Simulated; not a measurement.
Input:

InAgSe₂:
Space group I-42d (No. 122); a = b = 6.0627 Å, c = 11.8770 Å, α = β = γ = 90.00°

```
atom  site  symmetry       x       y       z
----  ----  --------  ------  ------  ------
Ag      4a      -4..  0.0000  0.0000  0.0000
Se      8d       .2.  0.2497  0.2500  0.1250
In      4b      -4..  0.0000  0.0000  0.5000
```
(The calculation used a cell of 8 atoms; values per cell refer to that cell.)

This is the PBEsol-relaxed structure.

All from the unnamed program at the PBEsol level (PAW), unless another level is named. Give the electronic character.

no gap, with almost no states at the Fermi level (zero-gap or semimetallic).

Give the HSE06 gap on the PBEsol cell.

0.87 eV (on a 4 × 4 × 4 mesh).

What about the gap with spin–orbit coupling?

at most about 0.03 eV, the smallest separation on the mesh and path sampled. That is too small to tell from no gap, and the run counts as metallic.

And the formation energy from the elements (no fitted shifts)?

-0.37 eV/atom.

Symmetry was held in the PBEsol relaxation. The run is not spin-polarised. The measured gap is 1.24 eV (direct or pseudo-direct at Γ; temperature not stated; as given in Arghya Ghosh, Subrata Jana, Dimple Rani et al., Physical review. B. (2024), arXiv:2401.16805), which this level misses. The references are the lowest solids computed at this level, not always the standard phases. Spin–orbit coupling is left out wherever it is not named.

Potentials: the later of the program's two PAW sets.
